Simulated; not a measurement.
Results of PBEsol (PAW) for chalcopyrite ZnGeP2.

Settings: plane-wave cutoff 520 eV, 10×10×10 k mesh, Fermi–Dirac smearing 0.01 eV, scalar-relativistic PAW data made under PBE.

The cell is scaled about its equilibrium volume:

Shape and atoms are relaxed at each volume.

| V (Å³/atom) | P (GPa) | direct gap at Γ (eV) | smallest gap on the k mesh (eV) |
|---|---|---|---|
| 18.905 | 3.73 | 1.150 | 1.033 |
| 19.299 | 1.76 | 1.198 | 1.066 |
| 19.693 | 0.00 | 1.241 | 1.096 |
| 20.086 | -1.58 | 1.246 | 1.113 |
| 20.480 | -2.99 | 1.114 | 1.066 |

The fundamental gap (1.07 eV at the equilibrium volume, with added k points) lies elsewhere than Γ–Γ.

Measured, for comparison: band gap 2.05 eV (temperature not stated, not corrected to a static lattice, pseudodirect, our sources range from 1.80 to 2.20; as tabulated in Rashkeev et al. (1999), arXiv:cond-mat/9809378).

Spin–orbit coupling is not included.

The program is a first-principles code.
